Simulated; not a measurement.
In plane-wave PAW r²SCAN, Ni in the fcc (Cu type) structure (Fm-3m) relaxes to a = 3.480 Å. Ni has 12 nearest neighbours from 2.46 Å (cuboctahedral).

Electronic character: metallic (no gap). The magnetic state found is ferromagnetic.

The bulk modulus is 216 GPa. The relaxed-ion elastic constants in GPa are C11 = 308, C12 = 173, C44 = 146. The elastic constants imply a Debye temperature near 515 K.

Measured, for comparison: a (Å) 3.508 [static lattice; 0 K; as given in Daniel Mejia-Rodriguez, S. B. Trickey, Physical review. B. (2018), arXiv:1807.09216] against 3.480; B₀ (GPa) 192 [static lattice; 0 K; as given in Daniel Mejia-Rodriguez, S. B. Trickey, Physical review. B. (2018), arXiv:1807.09216] against 216; C11 (GPa) 261 [0 K or low temperature; 0 K; as given in Changle Li, Song Lu, Levente Vitos, Scripta Materialia (2021), arXiv:2102.01972] against 308. The calculation is for a static lattice.

The r²SCAN relaxation kept the symmetry of its start. Magnetic state: ferromagnetic, chosen from 3 collinear starts compared on coarse meshes (ties went to the first, and starts can fall back to one state), not a proven ground state. Textbook magnetic order: ferromagnetic. Other orbital occupations within this spin state were not tried. For itinerant 3d metals, meta-GGAs of the SCAN family and hybrids are commonly reported to give too large moments. As this level gives no gap, shear constants depend on the k-mesh and smearing (Fermi–Dirac, 0.1 eV here).

Potentials: the earlier of the program's two PAW sets. The files were generated under PBE; for other functionals the program regenerates the frozen cores, and for LDA and PBEsol the local potential too.
